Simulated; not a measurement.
MgSe (rock salt, space group No. 225), PBE (plane waves, PAW), all energies at zero smearing, with the estimated change up to a 700 eV cutoff added, with one set of potentials and settings (totals compare only within such a set). Cell of 2 atoms (1 Mg, 1 Se): -7395.364 eV.

| element | reference phase | E (eV/atom) |
|---|---|---|
| Mg | P6_3/mmc, 2 atoms in the cell | -1923.8026 |
| Se | P3_121, 3 atoms in the cell | -5469.0798 |

Formation energy per atom, worked out: (-7395.364 − 1×(-1923.8026) − 1×(-5469.0798))/2 = -1.241 eV/atom (-120 kJ per mol of atoms), at 0 K, without zero-point energy or fitted corrections.

Measured, for comparison: ΔH_f (eV/atom) -1.52 [room temperature; 298 K; as given in Yubo Zhang, Daniil A. Kitchaev, Julia Yang et al., npj Computational Materials (2018), doi:10.1038/s41524-018-0065-z] against -1.24. The calculation is for a static lattice.

Space group Fm-3m (rock salt). The cell was relaxed with PBE under the symmetry of its start. The references are the lowest solids computed at this level, not always the standard phases.

Potentials: the later of the program's two PAW sets.
